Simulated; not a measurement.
## Data sheet: Mo (DFT)

Mo:
```yaml
crystal:
  lattice:
    - [-1.55576, 1.55576, 1.55576]
    - [1.55576, -1.55576, 1.55576]
    - [1.55576, 1.55576, -1.55576]
  atoms:
    - { symbol: Mo, position: [0.00000, 0.00000, 0.00000] }
```

Space group Im-3m (No. 229), bcc (W type); conventional cell a = b = c = 3.1115 Å, α = β = γ = 90.00°.

Method: plane-wave PAW LDA. Structure relaxed to zero pressure with the same functional. Other levels are named where they apply.

### Cell and energy

Volume per atom: 15.06 Å³
Density: 10.58 g/cm³

### Electronic structure

- Electronic character: metallic (no gap)
- Density of states at the Fermi level: 0.60 states/eV per atom (mean over ±0.08 eV)

Measured values beside these (the calculation is for a static lattice, so differences also hold thermal and zero-point effects unless the basis says static lattice):

| quantity | measured | LDA | basis and source |
|---|---|---|---|
| a (Å) | 3.141 | 3.112 | static lattice; 0 K; static lattice: zero-point anharmonic expansion removed; as given in Daniel Mejia-Rodriguez, S. B. Trickey, Physical review. B. (2018), arXiv:1807.09216 |

The cell was relaxed with LDA under the symmetry of its start. The run is not spin-polarised. Scalar-relativistic: spin–orbit coupling is off unless named, which matters more the heavier the elements.

Potentials: the earlier of the program's two PAW sets. The files were generated under PBE; for other functionals the program regenerates the frozen cores, and for LDA and PBEsol the local potential too.
